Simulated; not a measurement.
# BeBH3+ (doublet): correlated methods under varied settings

What do other methods and options give for BeBH3+ (doublet) at this geometry, and how long do they take?

Method: the settings change from run to run; program: unnamed code, Gaussian basis.

17 further runs of the same task are left out: 6 for a known fault of the program, 4 that didn't finish, 7 set aside as unsound or not needed. Runs told in other sessions of the task aren't counted.

## (1) The system

The geometry is a PBE0/def2-TZVP stationary point (not a proven minimum) of the parent state, kept for this charge and spin.

5 atoms, charge 1, spin multiplicity 2.

Atoms are counted from 1 here; the program's logs count them from 0.

Bond lengths: B1–Be2 1.873 Å, B1–H3 1.202 Å, B1–H4 1.202 Å, Be2–H5 1.341 Å. Angles: Be2–B1–H3 123.4°, Be2–B1–H4 123.4°, H3–B1–H4 113.2°, B1–Be2–H5 180.0°.

Geometry (Å):

```xyz
5
charge 1, multiplicity 2
B     0.00000    0.00000    0.82229
Be    0.00000    0.00000   -1.05087
H     0.00000    1.00318    1.48415
H     0.00000   -1.00318    1.48415
H     0.00000    0.00000   -2.39210
```

## (2) NEVPT4(SD)(1,2)/6-31G

in.yaml reads:

```yaml
crystal:
  periodic: [false, false, false]
  atoms:
    - {symbol: B, position_ang: [0.000000, 0.000000, 0.822294]}
    - {symbol: Be, position_ang: [0.000000, 0.000000, -1.050867]}
    - {symbol: H, position_ang: [0.000000, 1.003181, 1.484150]}
    - {symbol: H, position_ang: [0.000000, -1.003180, 1.484150]}
    - {symbol: H, position_ang: [0.000000, 0.000000, -2.392096]}
basis:
  gaussian: {orbitals: 6-31G}
total_charge: 1
magnetization: {spin_polarized: false, initial_magnetization: 1}
correlation: {method: fic_nevpt4_sd, electrons: valence, active_space: {window: {electrons: 1, orbitals: 2}}}
scf: {lower_state_search: off}
```

Run with:

```
$ dft run in.yaml --threads 1 --pin off --events-out ev --progress --plain --max-ram 2393MiB
```

The program printed:

```text
Functional definition: HF
  name "HF"
  cite "Fock, Z. Phys. 61, 126 (1930) doi:10.1007/BF01340294"
  parent pbe
  exchange = exact_x
  correlation = 0
these checks for a lower state are left out or cut short: stability, starts, cluster_reference, orbital_swaps, neighbouring_geometries, increment
347 factors; integrals over basis functions are off by at most 2.5e-4 eV
mean field evaluation 1: about -1104.5294 eV, gradient 9.3e0 eV
mean field evaluation 2: about -1104.5222 eV, gradient 9.3e0 eV
mean field evaluation 4: about -1105.5131 eV, gradient 1.6e0 eV
mean field evaluation 8: about -1105.6092 eV, gradient 2.2e-3 eV
mean field -1105.60915562 eV, -40.6303870601 hartree, gradient 4.3e-6 eV, S^2 0.750000; 0 other end points of the search recorded, 0 dependent functions left out
reference -1105.60915562 eV, -40.6303870601 hartree; 6, 5 occupied and 18, 19 virtual orbitals, 347 factors
state -1105.60915562 eV, -40.6303870601 hartree
state -1105.60915562 eV, -40.6303870601 hartree; corrected -1107.87910279 eV, -40.7138060800 hartree
WARN: 1 active orbitals are nearly empty or full. The corrections depend on them more than the energy does, and are more stable in an active space without them
Total energy: -1107.87910279 eV, -40.7138060800 hartree
Checks for a lower state left out: stability, starts, cluster_reference, orbital_swaps, neighbouring_geometries, increment
```

It took 0.3 s on 1 thread of Arm Neoverse V1, shared host.

From the report: 1 determinant; active occupations 1.00, 0.00. The report marks this result as in doubt.

## (3) MRCISD+Q(relaxed)(1,2)/6-31G

Edit in.yaml of step 2 so:

```diff
@@ -12,3 +12,2 @@
 magnetization: {spin_polarized: false, initial_magnetization: 1}
-correlation: {method: fic_nevpt4_sd, electrons: valence, active_space: {window: {electrons: 1, orbitals: 2}}}
-scf: {lower_state_search: off}
+correlation: {method: fic_mrcisd_q_relaxed, electrons: valence, active_space: {window: {electrons: 1, orbitals: 2}}}
```

The command is unchanged.

The program printed, shortened:

```text
Functional definition: HF
  name "HF"
  cite "Fock, Z. Phys. 61, 126 (1930) doi:10.1007/BF01340294"
  parent pbe
[...]
347 factors; integrals over basis functions are off by at most 2.5e-4 eV
[...]
mean field -1105.60915562 eV, -40.6303870601 hartree, gradient 4.3e-6 eV, S^2 0.750000; 1 other end points of the search recorded, 0 dependent functions left out
reference -1105.60915562 eV, -40.6303870601 hartree; 6, 5 occupied and 18, 19 virtual orbitals, 347 factors
state -1105.60915562 eV, -40.6303870601 hartree
contracted CI cycle   1: correlation 0.00000000 eV, 0.0000000000 hartree, residual 1.05e1 eV
contracted CI cycle   2: correlation -2.16079252 eV, -0.0794076604 hartree, residual 1.65e0 eV
contracted CI cycle   3: correlation -2.23430778 eV, -0.0821092966 hartree, residual 5.96e-1 eV
contracted CI cycle   4: correlation -2.24577857 eV, -0.0825308403 hartree, residual 2.71e-1 eV
contracted CI cycle   5: correlation -2.24940321 eV, -0.0826640432 hartree, residual 1.60e-1 eV
contracted CI cycle   6: correlation -2.25010376 eV, -0.0826897879 hartree, residual 6.20e-2 eV
contracted CI cycle   7: correlation -2.25021291 eV, -0.0826937992 hartree, residual 2.64e-2 eV
contracted CI cycle   8: correlation -2.25023289 eV, -0.0826945334 hartree, residual 1.09e-2 eV
contracted CI cycle   9: correlation -2.25023593 eV, -0.0826946450 hartree, residual 3.67e-3 eV
contracted CI cycle  10: correlation -2.25023621 eV, -0.0826946555 hartree, residual 9.53e-4 eV
state -1105.60915562 eV, -40.6303870601 hartree; corrected -1108.00865695 eV, -40.7185671079 hartree
WARN: 1 active orbitals are nearly empty or full. The corrections depend on them more than the energy does, and are more stable in an active space without them
Total energy: -1108.00865695 eV, -40.7185671079 hartree
```

Run time: 0.45 s. Hardware: 1 thread of Arm Neoverse V1, shared host.

From the report: 1 determinant; active occupations 1.00, 0.00. The report marks this result as in doubt.

## (4) CCSD(T) on ROHF/6-31G

Edit in.yaml of step 3 so:

```diff
@@ -12,2 +12,5 @@
 magnetization: {spin_polarized: false, initial_magnetization: 1}
-correlation: {method: fic_mrcisd_q_relaxed, electrons: valence, active_space: {window: {electrons: 1, orbitals: 2}}}
+hamiltonian: {pseudopotentials: {relativity: none}}
+correlation: {method: ccsd_t, electrons: valence}
+scf: {lower_state_search: light}
+output: {forces: true}
```

Same command.

The program printed, shortened:

```text
Functional definition: HF
  name "HF"
  cite "Fock, Z. Phys. 61, 126 (1930) doi:10.1007/BF01340294"
  parent pbe
[...]
347 factors; integrals over basis functions are off by at most 2.5e-4 eV
[...]
mean field -1105.60915562 eV, -40.6303870601 hartree, gradient 4.3e-6 eV, S^2 0.750000; 2 other end points of the search recorded, 0 dependent functions left out
[...]
determinant -1105.60915562 eV, -40.6303870601 hartree, with singles and doubles -1107.95937691 eV, -40.7167560998 hartree
determinant -1103.24663452 eV, -40.5435660111 hartree, with singles and doubles -1105.77303295 eV, -40.6364094409 hartree
1 core orbitals not correlated: weight in the atoms' cores, before any rotation towards them, 1.000 or more for the frozen orbitals, at most 0.000 for the correlated occupied ones
reference -1105.60915562 eV, -40.6303870601 hartree; 5, 4 occupied and 18, 19 virtual orbitals, 347 factors
second order -1.66891519 eV of doubles, -0.01885685 eV of singles
cycle   1  -2.35003820 eV  change    1.8e-4 eV  update   1.7e-3
[...]
cycle  10  -2.35101517 eV  change   -2.3e-7 eV  update   1.1e-6
perturbative correction -0.03338550 eV, -0.0012268946 hartree
[...]
Total energy: -1107.99355629 eV, -40.7180121686 hartree
Atom 0 at     0.000000     0.000000     0.822294 Å, force    -0.000000    -0.000000     4.043834 eV/Å
Atom 1 at     0.000000     0.000000    -1.050867 Å, force    -0.000000     0.000000    -1.872365 eV/Å
Atom 2 at     0.000000     1.003181     1.484150 Å, force     0.000000     0.783842    -0.992561 eV/Å
Atom 3 at     0.000000    -1.003180     1.484150 Å, force    -0.000000    -0.783842    -0.992561 eV/Å
Atom 4 at     0.000000     0.000000    -2.392096 Å, force     0.000000    -0.000000    -0.186347 eV/Å
Dipole moment:     0.000000    -0.000000    -0.000436 e Å
```

Run time: 1 s. Hardware: 1 thread of Arm Neoverse V1, shared host.

From the report: correlation -2.3844 eV; T1 0.036; largest double amplitude 0.06.

## (5) CASSCF(1,2)/STO-3G

Edit in.yaml of step 4 so:

```diff
@@ -9,8 +9,6 @@
 basis:
-  gaussian: {orbitals: 6-31G}
+  gaussian: {orbitals: STO-3G}
 total_charge: 1
 magnetization: {spin_polarized: false, initial_magnetization: 1}
-hamiltonian: {pseudopotentials: {relativity: none}}
-correlation: {method: ccsd_t, electrons: valence}
-scf: {lower_state_search: light}
-output: {forces: true}
+correlation: {active_space: {window: {electrons: 1, orbitals: 2}}}
+accuracy: high
```

Same command.

The program printed:

```text
Functional definition: HF
  name "HF"
  cite "Fock, Z. Phys. 61, 126 (1930) doi:10.1007/BF01340294"
  parent pbe
  exchange = exact_x
  correlation = 0
208 factors; integrals over basis functions are off by at most 7.4e-8 eV
mean field evaluation 1: about -1091.5440 eV, gradient 1.1e1 eV
mean field evaluation 2: about -1091.5412 eV, gradient 1.1e1 eV
mean field evaluation 4: about -1092.6267 eV, gradient 1.3e0 eV
mean field evaluation 8: about -1092.6691 eV, gradient 4.5e-5 eV
mean field -1092.66906300 eV, -40.1548474276 hartree, gradient 2.5e-8 eV, S^2 0.750000; 0 other end points of the search recorded, 0 dependent functions left out
reference -1092.66906300 eV, -40.1548474276 hartree; 6, 5 occupied and 7, 8 virtual orbitals, 208 factors
state -1092.66906300 eV, -40.1548474276 hartree
Total energy: -1092.66906300 eV, -40.1548474276 hartree
```

It took 0.09 s on 1 thread of Arm Neoverse V1, shared host.

From the report: 2 determinants; active occupations 1.00, 0.00. With so small a space the active step adds no correlation: the energy is the mean field's.

## (6) HF (UHF)/6-31G

Edit in.yaml of step 5 so:

```diff
@@ -9,6 +9,6 @@
 basis:
-  gaussian: {orbitals: STO-3G}
+  gaussian: {orbitals: 6-31G}
 total_charge: 1
-magnetization: {spin_polarized: false, initial_magnetization: 1}
-correlation: {active_space: {window: {electrons: 1, orbitals: 2}}}
-accuracy: high
+magnetization: {spin_polarized: true, initial_magnetization: 1}
+hamiltonian: {xc: hf}
+output: {forces: true, orbitals: {seedname: orbitals}}
```

The command is unchanged.

The program printed, shortened:

```text
Functional definition: HF
  name "HF"
  cite "Fock, Z. Phys. 61, 126 (1930) doi:10.1007/BF01340294"
  parent pbe
[...]
347 factors; integrals over basis functions are off by at most 2.5e-4 eV
[...]
mean field -1105.64357321 eV, -40.6316518835 hartree, gradient 6.4e-5 eV, S^2 0.756591; 1 other end points of the search recorded, 0 dependent functions left out
[...]
reference -1105.64357321 eV, -40.6316518835 hartree; 6, 5 occupied and 18, 19 virtual orbitals, 347 factors
Total energy: -1105.64357321 eV, -40.6316518835 hartree
Atom 0 at     0.000000     0.000000     0.822294 Å, force    -0.000000    -0.000000     5.259035 eV/Å
Atom 1 at     0.000000     0.000000    -1.050867 Å, force     0.000000    -0.000000    -2.806536 eV/Å
Atom 2 at     0.000000     1.003181     1.484150 Å, force     0.000000     0.375685    -1.448801 eV/Å
Atom 3 at     0.000000    -1.003180     1.484150 Å, force    -0.000000    -0.375685    -1.448801 eV/Å
Atom 4 at     0.000000     0.000000    -2.392096 Å, force    -0.000000     0.000000     0.445104 eV/Å
Dipole moment:     0.000000    -0.000000     0.106137 e Å
```

Wall time 0.21 s (1 thread of Arm Neoverse V1, shared host).

From the report: ⟨S²⟩ of the determinant 0.757 (pure doublet: 0.75).

## (7) CCSD(T) on ROHF/6-31G

Edit in.yaml of step 6 so:

```diff
@@ -11,4 +11,6 @@
 total_charge: 1
-magnetization: {spin_polarized: true, initial_magnetization: 1}
-hamiltonian: {xc: hf}
-output: {forces: true, orbitals: {seedname: orbitals}}
+magnetization: {spin_polarized: false, initial_magnetization: 1}
+correlation: {method: ccsd_t, electrons: outside_noble_gas}
+accuracy: high
+scf: {lower_state_search: light}
+output: {forces: true}
```

Launched as before.

The program printed, shortened:

```text
Functional definition: HF
  name "HF"
  cite "Fock, Z. Phys. 61, 126 (1930) doi:10.1007/BF01340294"
  parent pbe
[...]
587 factors; integrals over basis functions are off by at most 3.4e-9 eV
[...]
mean field -1105.60916112 eV, -40.6303872623 hartree, gradient 2.3e-8 eV, S^2 0.750000; 2 other end points of the search recorded, 0 dependent functions left out
[...]
determinant -1105.60916112 eV, -40.6303872623 hartree, with singles and doubles -1107.93498217 eV, -40.7158596094 hartree
determinant -1103.24664432 eV, -40.5435663712 hartree, with singles and doubles -1105.74954995 eV, -40.6355464568 hartree
2 core orbitals not correlated: weight in the atoms' cores, before any rotation towards them, 1.000 or more for the frozen orbitals, at most 0.000 for the correlated occupied ones
reference -1105.60916112 eV, -40.6303872623 hartree; 4, 3 occupied and 18, 19 virtual orbitals, 587 factors
second order -1.64541174 eV of doubles, -0.01883038 eV of singles
cycle   1  -2.32566436 eV  change    1.6e-4 eV  update   1.7e-3
[...]
cycle  21  -2.32660120 eV  change  -4.2e-10 eV  update  2.8e-10
perturbative correction -0.03267469 eV, -0.0012007729 hartree
[...]
Total energy: -1107.96843701 eV, -40.7170890521 hartree
Atom 0 at     0.000000     0.000000     0.822294 Å, force     0.000000    -0.000000     4.055283 eV/Å
Atom 1 at     0.000000     0.000000    -1.050867 Å, force    -0.000000     0.000000    -1.883426 eV/Å
Atom 2 at     0.000000     1.003181     1.484150 Å, force    -0.000000     0.784712    -0.993205 eV/Å
Atom 3 at     0.000000    -1.003180     1.484150 Å, force    -0.000000    -0.784712    -0.993205 eV/Å
Atom 4 at     0.000000     0.000000    -2.392096 Å, force     0.000000    -0.000000    -0.185448 eV/Å
Dipole moment:     0.000000     0.000000     0.002483 e Å
```

Run time: 1.5 s. Hardware: 1 thread of Arm Neoverse V1, shared host.

From the report: correlation -2.3593 eV; T1 0.040; largest double amplitude 0.06.

## (8) CASCI(9,5)/6-31G

Edit in.yaml of step 7 so:

```diff
@@ -12,5 +12,3 @@
 magnetization: {spin_polarized: false, initial_magnetization: 1}
-correlation: {method: ccsd_t, electrons: outside_noble_gas}
-accuracy: high
-scf: {lower_state_search: light}
+correlation: {active_space: {window: {electrons: 9, orbitals: 5}, fixed_orbitals: true}}
 output: {forces: true}
```

Launched as before.

The program printed, shortened:

```text
Functional definition: HF
  name "HF"
  cite "Fock, Z. Phys. 61, 126 (1930) doi:10.1007/BF01340294"
  parent pbe
[...]
347 factors; integrals over basis functions are off by at most 2.5e-4 eV
[...]
mean field -1105.60915562 eV, -40.6303870601 hartree, gradient 4.3e-6 eV, S^2 0.750000; 1 other end points of the search recorded, 0 dependent functions left out
reference -1105.60915562 eV, -40.6303870601 hartree; 6, 5 occupied and 18, 19 virtual orbitals, 347 factors
state -1105.60915562 eV, -40.6303870601 hartree
[...]
Total energy: -1105.60915562 eV, -40.6303870601 hartree
Atom 0 at     0.000000     0.000000     0.822294 Å, force    -0.000000    -0.000000     5.341676 eV/Å
Atom 1 at     0.000000     0.000000    -1.050867 Å, force     0.000000     0.000000    -2.958812 eV/Å
Atom 2 at     0.000000     1.003181     1.484150 Å, force     0.000000     0.368845    -1.457060 eV/Å
Atom 3 at     0.000000    -1.003180     1.484150 Å, force    -0.000000    -0.368845    -1.457060 eV/Å
Atom 4 at     0.000000     0.000000    -2.392096 Å, force    -0.000000     0.000000     0.531255 eV/Å
Dipole moment:     0.000000    -0.000000     0.128973 e Å
```

Run time: 0.21 s. Hardware: 1 thread of Arm Neoverse V1, shared host.

From the report: 4 determinants; active occupations 2.00, 2.00, 2.00, 2.00, 1.00. With so small a space the active step adds no correlation: the energy is the mean field's.

## (9) NEVPT4(SD)(7,6)/6-31G

Edit in.yaml of step 8 so:

```diff
@@ -12,3 +12,2 @@
 magnetization: {spin_polarized: false, initial_magnetization: 1}
-correlation: {active_space: {window: {electrons: 9, orbitals: 5}, fixed_orbitals: true}}
-output: {forces: true}
+correlation: {method: fic_nevpt4_sd, electrons: outside_noble_gas, active_space: {window: {electrons: 7, orbitals: 6}}}
```

The command is unchanged.

The program printed:

```text
Functional definition: HF
  name "HF"
  cite "Fock, Z. Phys. 61, 126 (1930) doi:10.1007/BF01340294"
  parent pbe
  exchange = exact_x
  correlation = 0
347 factors; integrals over basis functions are off by at most 2.5e-4 eV
mean field evaluation 1: about -1104.5294 eV, gradient 9.3e0 eV
mean field evaluation 2: about -1104.5222 eV, gradient 9.3e0 eV
mean field evaluation 4: about -1105.5131 eV, gradient 1.6e0 eV
mean field evaluation 8: about -1105.6092 eV, gradient 2.2e-3 eV
mean field evaluation 16: about -1094.3113 eV, gradient 1.2e-1 eV
mean field -1105.60915562 eV, -40.6303870601 hartree, gradient 4.3e-6 eV, S^2 0.750000; 1 other end points of the search recorded, 0 dependent functions left out
reference -1105.60915562 eV, -40.6303870601 hartree; 6, 5 occupied and 18, 19 virtual orbitals, 347 factors
state -1106.50757089 eV, -40.6634032123 hartree
state -1106.50757089 eV, -40.6634032123 hartree; corrected -1107.80521125 eV, -40.7110906160 hartree
Total energy: -1107.80521125 eV, -40.7110906160 hartree
```

It took 0.9 s on 1 thread of Arm Neoverse V1, shared host.

From the report: 152 determinants; active occupations 2.00, 1.98, 1.97, 1.00, 0.02, 0.02.

## (10) BCCD(T) on UHF/cc-pVDZ

Edit in.yaml of step 9 so:

```diff
@@ -9,5 +9,6 @@
 basis:
-  gaussian: {orbitals: 6-31G}
+  gaussian: {orbitals: cc-pVDZ}
 total_charge: 1
-magnetization: {spin_polarized: false, initial_magnetization: 1}
-correlation: {method: fic_nevpt4_sd, electrons: outside_noble_gas, active_space: {window: {electrons: 7, orbitals: 6}}}
+magnetization: {spin_polarized: true, initial_magnetization: 1}
+correlation: {method: bccd_t, electrons: valence}
+output: {forces: true}
```

The command is unchanged.

The program printed, shortened:

```text
Functional definition: HF
  name "HF"
  cite "Fock, Z. Phys. 61, 126 (1930) doi:10.1007/BF01340294"
  parent pbe
[...]
389 factors; integrals over basis functions are off by at most 1.3e-3 eV
[...]
mean field -1106.21003309 eV, -40.6524688999 hartree, gradient 2.5e-6 eV, S^2 0.759588; 2 other end points of the search recorded, 0 dependent functions left out
determinant -1106.21003309 eV, -40.6524688999 hartree, with singles and doubles -1109.71054365 eV, -40.7811102902 hartree
determinant -1104.00924702 eV, -40.5715915036 hartree, with singles and doubles -1107.59499976 eV, -40.7033654865 hartree
1 core orbitals not correlated: weight in the atoms' cores, before any rotation towards them, 1.000 or more for the frozen orbitals, at most 0.000 for the correlated occupied ones
reference -1106.21003309 eV, -40.6524688999 hartree; 5, 4 occupied and 37, 38 virtual orbitals, 389 factors
second order -2.62715213 eV of doubles, -0.00000000 eV of singles
cycle   1  -3.46732891 eV  change   -1.8e-1 eV  update   1.8e-2
[...]
cycle  13  -3.47269411 eV  change    4.0e-7 eV  update   6.9e-7
perturbative correction -0.06015109 eV, -0.0022105119 hartree
[...]
Total energy: -1109.74287829 eV, -40.7822985664 hartree
Atom 0 at     0.000000     0.000000     0.822294 Å, force     0.000000     0.000000     4.042550 eV/Å
Atom 1 at     0.000000     0.000000    -1.050867 Å, force     0.000000    -0.000000    -2.080881 eV/Å
Atom 2 at     0.000000     1.003181     1.484150 Å, force    -0.000000     0.921815    -0.956553 eV/Å
Atom 3 at     0.000000    -1.003180     1.484150 Å, force    -0.000000    -0.921815    -0.956553 eV/Å
Atom 4 at     0.000000     0.000000    -2.392096 Å, force    -0.000000     0.000000    -0.048564 eV/Å
Dipole moment:     0.000000     0.000000     0.015974 e Å
```

Run time: 4 s. Hardware: 1 thread of Arm Neoverse V1, shared host.

From the report: ⟨S²⟩ of the determinant 0.760 (pure doublet: 0.75); correlation -3.5328 eV; largest double amplitude 0.05.

## (11) All runs side by side

Where basis and cores are those of an earlier FCI/6-31G run (-1107.9837 eV), and the records show the same count of frozen orbitals and kind of state, the miss against it is given; a blank cell means that this couldn't be shown. † marks a result that the program doubts.

```csv
level,correlated,functions,energy (eV),from FCI (meV),time
"NEVPT4(SD)(1,2)/6-31G †",valence,24,-1107.8791,,0.3 s
"MRCISD+Q(relaxed)(1,2)/6-31G †",valence,24,-1108.0087,,0.45 s
CCSD(T) on ROHF/6-31G,valence,24,-1107.9936,,1 s
"CASSCF(1,2)/STO-3G",,13,-1092.6691,,0.09 s
HF (UHF)/6-31G,,24,-1105.6436,2340.1,0.21 s
CCSD(T) on ROHF/6-31G,outside noble gas,24,-1107.9684,15.3,1.5 s
"CASCI(9,5)/6-31G",,24,-1105.6092,2374.5,0.21 s
"NEVPT4(SD)(7,6)/6-31G",outside noble gas,24,-1107.8052,178.5,0.9 s
BCCD(T) on UHF/cc-pVDZ,valence,43,-1109.7429,,4 s
```

## (12) Results

| quantity | value |
| --- | --- |
| runs | 9 |
| quickest | CASSCF(1,2)/STO-3G, 0.09 s |
| slowest | BCCD(T) on UHF/cc-pVDZ, 4 s |

Total energies in different bases, with other cores or another treatment of relativity can't be set against each other. BCCD(T) on UHF/cc-pVDZ took 44 times as long as CASSCF(1,2)/STO-3G; the jobs differ in more than the method. Among the correlated runs with a miss given, it spans +15 to +178 meV. Hartree-Fock, CASSCF and CASCI lack dynamic correlation by design.
